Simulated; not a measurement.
**AlNH (quartet): correlated methods under varied settings at scale of all distances = 0.870**

Aim: run AlNH (quartet) at one geometry under a spread of methods and options, and see what each costs and gives.

Program: an electronic-structure code, Gaussian basis. Level of theory: the settings change from run to run. These are calculated values, not measurements.

19 further runs of the same task are left out: 3 for a known fault of the program, 11 that didn't finish, 5 set aside as unsound or not needed.

### Step 1. The geometry

The geometry derives from a PBE0/def2-TZVP stationary point (not a proven minimum). All distances are scaled together.

3 atoms, charge 0, spin multiplicity 4.

Atoms are counted from 1 here; the program's logs count them from 0.

Bond lengths: Al1–N2 1.661 Å, N2–H3 0.895 Å. Angles: Al1–N2–H3 108.4°.

Geometry (Å):

```xyz
3
charge 0, multiplicity 4
Al    0.0000   -0.0277    0.6003
N     0.0000    0.1052   -1.0552
H     0.0000   -0.7187   -1.4044
```

### Step 2. HF/6-31++G**

in.yaml reads:

```yaml
crystal:
  periodic: [false, false, false]
  atoms:
    - {symbol: Al, position_ang: [0.000000, -0.027742, 0.600254]}
    - {symbol: N, position_ang: [0.000000, 0.105160, -1.055225]}
    - {symbol: H, position_ang: [0.000000, -0.718728, -1.404414]}
basis:
  gaussian: {orbitals: "6-31++G**"}
magnetization: {spin_polarized: false, initial_magnetization: 3}
hamiltonian: {xc: hf}
accuracy: high
scf: {lower_state_search: light}
output: {forces: true, orbitals: {seedname: orbitals}}
```

The run is started by

```
$ dft run in.yaml --threads 1 --pin off --events-out ev --progress --plain --max-ram 2393MiB
```

The log of the run:

```text
Functional definition: HF
  name "HF"
  cite "Fock, Z. Phys. 61, 126 (1930) doi:10.1007/BF01340294"
  parent pbe
  exchange = exact_x
  correlation = 0
869 factors; integrals over basis functions are off by at most 3.8e-9 eV
mean field evaluation 1: about -8073.9442 eV, gradient 2.0e1 eV
mean field evaluation 2: about -8073.9701 eV, gradient 2.0e1 eV
mean field evaluation 4: about -8075.7273 eV, gradient 4.0e0 eV
mean field evaluation 8: about -8075.8635 eV, gradient 3.9e-1 eV
mean field evaluation 16: about -8075.8661 eV, gradient 5.9e-7 eV
mean field evaluation 32: about -8075.8412 eV, gradient 1.8e-1 eV
mean field evaluation 64: about -8075.7521 eV, gradient 5.6e-1 eV
mean field evaluation 96: about -8075.8560 eV, gradient 1.9e-1 eV
mean field evaluation 128: about -8071.3630 eV, gradient 3.4e0 eV
mean field evaluation 160: about -8074.7499 eV, gradient 1.2e1 eV
mean field evaluation 192: about -8075.1175 eV, gradient 1.1e1 eV
mean field -8075.86609368 eV, -296.7826049242 hartree, gradient 3.3e-8 eV, S^2 3.750000; 5 other end points of the search recorded, 0 dependent functions left out
the calculation of the forces begins
reference -8075.86609368 eV, -296.7826049242 hartree; 12, 9 occupied and 36, 39 virtual orbitals, 869 factors
Total energy: -8075.86609368 eV, -296.7826049242 hartree
Atom 0 at     0.000000    -0.027742     0.600254 Å, force     0.000000    -0.021278     6.203162 eV/Å
Atom 1 at     0.000000     0.105160    -1.055225 Å, force    -0.000000     6.974848    -2.298144 eV/Å
Atom 2 at     0.000000    -0.718728    -1.404414 Å, force     0.000000    -6.953570    -3.905018 eV/Å
Dipole moment:     0.000000    -0.266546     0.139024 e Å
```

Run time: 1.7 s. Hardware: 1 thread of Arm Neoverse V2, shared host.

### Step 3. NEVPT2(7,7)/6-31G

in.yaml reads:

```yaml
crystal:
  periodic: [false, false, false]
  atoms:
    - {symbol: Al, position_ang: [0.000000, -0.027742, 0.600254]}
    - {symbol: N, position_ang: [0.000000, 0.105160, -1.055225]}
    - {symbol: H, position_ang: [0.000000, -0.718728, -1.404414]}
basis:
  gaussian: {orbitals: 6-31G}
magnetization: {spin_polarized: false, initial_magnetization: 3}
correlation: {method: sc_nevpt2, electrons: valence, active_space: {window: {electrons: 7, orbitals: 7}}}
accuracy: high
```

The command is unchanged.

The log of the run, shortened:

```text
Functional definition: HF
  name "HF"
  cite "Fock, Z. Phys. 61, 126 (1930) doi:10.1007/BF01340294"
  parent pbe
[...]
543 factors; integrals over basis functions are off by at most 3.5e-9 eV
[...]
mean field -8074.35569721 eV, -296.7270988776 hartree, gradient 1.7e-8 eV, S^2 3.750000; 17 other end points of the search recorded, 0 dependent functions left out
reference -8074.35134065 eV, -296.7269387770 hartree; 12, 9 occupied and 12, 15 virtual orbitals, 543 factors
state -8075.43854391 eV, -296.7668927598 hartree
state -8075.43854391 eV, -296.7668927598 hartree; corrected -8076.89887087 eV, -296.8205587857 hartree
state -8075.43569007 eV, -296.7667878831 hartree
state -8075.43569007 eV, -296.7667878831 hartree; corrected -8076.90267392 eV, -296.8206985454 hartree
state -8075.43569007 eV, -296.7667878831 hartree; corrected -8076.90267392 eV, -296.8206985454 hartree
the orbitals are reached from a further start. From the first start the search ends at -8075.43854026 eV, -296.7668926257 hartree
WARN: the results are in doubt because another end's mean lies 0.003 eV lower, and its corrected mean 0.004 eV higher
Total energy: -8076.90267392 eV, -296.8206985454 hartree
In doubt: another end's mean lies 0.003 eV lower, and its corrected mean 0.004 eV higher
```

It took 6.5 s on 1 thread of Arm Neoverse V2, shared host.

From the report: 441 determinants; active occupations 1.98, 1.98, 1.00, 1.00, 1.00, 0.02, 0.02. The program marks this result as in doubt; its last lines say why.

### Step 4. NEVPT4(SD)(7,6)/6-31G

Edit in.yaml of step 3 so:

```diff
@@ -9,3 +9,3 @@
 magnetization: {spin_polarized: false, initial_magnetization: 3}
-correlation: {method: sc_nevpt2, electrons: valence, active_space: {window: {electrons: 7, orbitals: 7}}}
-accuracy: high
+correlation: {method: fic_nevpt4_sd, electrons: outside_noble_gas, active_space: {window: {electrons: 7, orbitals: 6}}}
+scf: {lower_state_search: off}
```

Same command.

The log of the run, shortened:

```text
Functional definition: HF
  name "HF"
  cite "Fock, Z. Phys. 61, 126 (1930) doi:10.1007/BF01340294"
  parent pbe
[...]
303 factors; integrals over basis functions are off by at most 3.0e-4 eV
[...]
mean field -8074.35118321 eV, -296.7269329910 hartree, gradient 9.8e-6 eV, S^2 3.750000; 0 other end points of the search recorded, 0 dependent functions left out
reference -8074.35118321 eV, -296.7269329910 hartree; 12, 9 occupied and 12, 15 virtual orbitals, 303 factors
state -8074.78893934 eV, -296.7430202322 hartree
state -8074.78893934 eV, -296.7430202322 hartree; corrected -8077.22633039 eV, -296.8325927013 hartree
Total energy: -8077.22633039 eV, -296.8325927013 hartree
Checks for a lower state left out: stability, starts, cluster_reference, orbital_swaps, neighbouring_geometries, increment
```

It took 0.51 s on 1 thread of Arm Neoverse V2, shared host.

From the report: 90 determinants; active occupations 2.00, 1.98, 1.00, 1.00, 1.00, 0.02.

### Step 5. CASCI(3,8)/6-31G

Edit in.yaml of step 4 so:

```diff
@@ -9,3 +9,3 @@
 magnetization: {spin_polarized: false, initial_magnetization: 3}
-correlation: {method: fic_nevpt4_sd, electrons: outside_noble_gas, active_space: {window: {electrons: 7, orbitals: 6}}}
+correlation: {active_space: {window: {electrons: 3, orbitals: 8}, fixed_orbitals: true}}
 scf: {lower_state_search: off}
```

Launched as before.

The log of the run:

```text
Functional definition: HF
  name "HF"
  cite "Fock, Z. Phys. 61, 126 (1930) doi:10.1007/BF01340294"
  parent pbe
  exchange = exact_x
  correlation = 0
these checks for a lower state are left out or cut short: stability, starts, cluster_reference, orbital_swaps, neighbouring_geometries, increment
303 factors; integrals over basis functions are off by at most 3.0e-4 eV
mean field evaluation 1: about -8073.1849 eV, gradient 1.5e1 eV
mean field evaluation 2: about -8073.1892 eV, gradient 1.5e1 eV
mean field evaluation 4: about -8074.2620 eV, gradient 3.5e0 eV
mean field evaluation 8: about -8074.3510 eV, gradient 1.2e-1 eV
mean field -8074.35118321 eV, -296.7269329910 hartree, gradient 9.8e-6 eV, S^2 3.750000; 0 other end points of the search recorded, 0 dependent functions left out
reference -8074.35118321 eV, -296.7269329910 hartree; 12, 9 occupied and 12, 15 virtual orbitals, 303 factors
state -8074.37882998 eV, -296.7279489913 hartree
Total energy: -8074.37882998 eV, -296.7279489913 hartree
Checks for a lower state left out: stability, starts, cluster_reference, orbital_swaps, neighbouring_geometries, increment
```

Run time: 0.12 s. Hardware: 1 thread of Arm Neoverse V2, shared host.

From the report: 31 determinants; active occupations 1.00, 1.00, 1.00, 0.00, 0.00, 0.00, 0.00, 0.00.

### Step 6. MRCISD+Q(relaxed)(5,6)/6-31G

Edit in.yaml of step 5 so:

```diff
@@ -9,3 +9,3 @@
 magnetization: {spin_polarized: false, initial_magnetization: 3}
-correlation: {active_space: {window: {electrons: 3, orbitals: 8}, fixed_orbitals: true}}
-scf: {lower_state_search: off}
+correlation: {method: fic_mrcisd_q_relaxed, electrons: outside_noble_gas, active_space: {window: {electrons: 5, orbitals: 6}}}
+accuracy: high
```

The command is unchanged.

The log of the run, shortened:

```text
Functional definition: HF
  name "HF"
  cite "Fock, Z. Phys. 61, 126 (1930) doi:10.1007/BF01340294"
  parent pbe
[...]
543 factors; integrals over basis functions are off by at most 3.5e-9 eV
[...]
mean field -8074.35569721 eV, -296.7270988776 hartree, gradient 1.7e-8 eV, S^2 3.750000; 17 other end points of the search recorded, 0 dependent functions left out
reference -8074.35134065 eV, -296.7269387770 hartree; 12, 9 occupied and 12, 15 virtual orbitals, 543 factors
state -8075.05527068 eV, -296.7528077285 hartree
contracted CI cycle   1: correlation 0.00000000 eV, 0.0000000000 hartree, residual 1.24e1 eV
contracted CI cycle   2: correlation -2.03307539 eV, -0.0747141424 hartree, residual 2.64e0 eV
contracted CI cycle   3: correlation -2.15144363 eV, -0.0790640952 hartree, residual 1.09e0 eV
contracted CI cycle   4: correlation -2.17610841 eV, -0.0799705090 hartree, residual 5.08e-1 eV
[...]
contracted CI cycle  23: correlation -2.26602381 eV, -0.0832748391 hartree, residual 3.09e-5 eV
contracted CI cycle  24: correlation -2.26602381 eV, -0.0832748391 hartree, residual 1.68e-5 eV
contracted CI cycle  25: correlation -2.26602381 eV, -0.0832748391 hartree, residual 1.13e-5 eV
contracted CI cycle  26: correlation -2.26602381 eV, -0.0832748391 hartree, residual 8.55e-6 eV
contracted CI cycle  27: correlation -2.26602381 eV, -0.0832748391 hartree, residual 5.75e-6 eV
contracted CI cycle  28: correlation -2.26602381 eV, -0.0832748391 hartree, residual 3.56e-6 eV
contracted CI cycle  29: correlation -2.26602381 eV, -0.0832748391 hartree, residual 2.16e-6 eV
state -8074.94585821 eV, -296.7487868944 hartree; corrected -8077.33409694 eV, -296.8365530490 hartree
state -8074.94585821 eV, -296.7487868944 hartree; corrected -8077.33409694 eV, -296.8365530490 hartree
WARN: the results are in doubt because another end's mean lies 0.109 eV lower, and its corrected mean 0.001 eV higher
Total energy: -8077.33409694 eV, -296.8365530490 hartree
In doubt: another end's mean lies 0.109 eV lower, and its corrected mean 0.001 eV higher
```

Run time: 3.7 s. Hardware: 1 thread of Arm Neoverse V2, shared host.

From the report: 90 determinants; active occupations 1.98, 1.00, 1.00, 1.00, 0.02, 0.00. The program marks this result as in doubt; its last lines say why.

### Step 7. CCSDT(Q) on ROHF/6-31G

Edit in.yaml of step 6 so:

```diff
@@ -9,3 +9,4 @@
 magnetization: {spin_polarized: false, initial_magnetization: 3}
-correlation: {method: fic_mrcisd_q_relaxed, electrons: outside_noble_gas, active_space: {window: {electrons: 5, orbitals: 6}}}
-accuracy: high
+correlation: {method: ccsdt_q, electrons: outside_noble_gas}
+scf: {lower_state_search: off}
+output: {forces: true}
```

Launched as before.

The log of the run, shortened:

```text
Functional definition: HF
  name "HF"
  cite "Fock, Z. Phys. 61, 126 (1930) doi:10.1007/BF01340294"
  parent pbe
[...]
514 factors; integrals over basis functions are off by at most 1.2e-7 eV
[...]
mean field -8074.35569715 eV, -296.7270988754 hartree, gradient 1.9e-6 eV, S^2 3.750000; 1 other end points of the search recorded, 0 dependent functions left out
6 core orbitals not correlated: weight in the atoms' cores, before any rotation towards them, 1.000 or more for the frozen orbitals, at most 0.000 for the correlated occupied ones
reference -8074.35569715 eV, -296.7270988754 hartree; 6, 3 occupied and 12, 15 virtual orbitals, 514 factors
second order -2.48941600 eV of doubles, -0.03246813 eV of singles
cycle   1  -2.73015254 eV  change   -2.1e-1 eV  update   6.4e-2
[...]
cycle  26  -2.98362542 eV  change    8.7e-9 eV  update   5.5e-8
perturbative correction -0.00576324 eV, -0.0002117950 hartree
[...]
Total energy: -8077.34508581 eV, -296.8369568823 hartree
Atom 0 at     0.000000    -0.027742     0.600254 Å, force    -0.000000     0.117842     8.575731 eV/Å
Atom 1 at     0.000000     0.105160    -1.055225 Å, force     0.000000     7.760162    -3.616648 eV/Å
Atom 2 at     0.000000    -0.718728    -1.404414 Å, force    -0.000000    -7.878004    -4.959084 eV/Å
Dipole moment:     0.064069    -0.270661     0.126296 e Å
Checks for a lower state left out: starts, cluster_reference, orbital_swaps, neighbouring_geometries, increment
```

Wall time 23 s (1 thread of Arm Neoverse V2, shared host).

From the report: correlation -2.9894 eV; T1 0.031; largest double amplitude 0.04.

### Step 8. All runs side by side

Where basis and cores are those of an earlier FCI/6-31G run (-8077.3453 eV), and the state is the same kind, the miss against it is given. † marks a result that the program doubts.

| level | correlated | functions | energy (eV) | from FCI (meV) | time |
| --- | --- | --- | --- | --- | --- |
| HF/6-31++G** |  | 48 | -8075.8661 |  | 1.7 s |
| NEVPT2(7,7)/6-31G † | valence | 24 | -8076.9027 |  | 6.5 s |
| NEVPT4(SD)(7,6)/6-31G | outside noble gas | 24 | -8077.2263 | 119.0 | 0.51 s |
| CASCI(3,8)/6-31G |  | 24 | -8074.3788 | 2966.5 | 0.12 s |
| MRCISD+Q(relaxed)(5,6)/6-31G † | outside noble gas | 24 | -8077.3341 | 11.2 | 3.7 s |
| CCSDT(Q) on ROHF/6-31G | outside noble gas | 24 | -8077.3451 | 0.2 | 23 s |

### Step 9. Outcome

```
quantity                         value
    runs                             6
quickest      CASCI(3,8)/6-31G, 0.12 s
 slowest  CCSDT(Q) on ROHF/6-31G, 23 s
```

**Reading.** Total energies in different bases, with other cores or another treatment of relativity can't be set against each other. CCSDT(Q) on ROHF/6-31G took 188 times as long as CASCI(3,8)/6-31G; the jobs differ in more than the method. Among the correlated runs with a miss given, it spans +0 to +119 meV. Hartree-Fock, CASSCF and CASCI lack dynamic correlation by design.
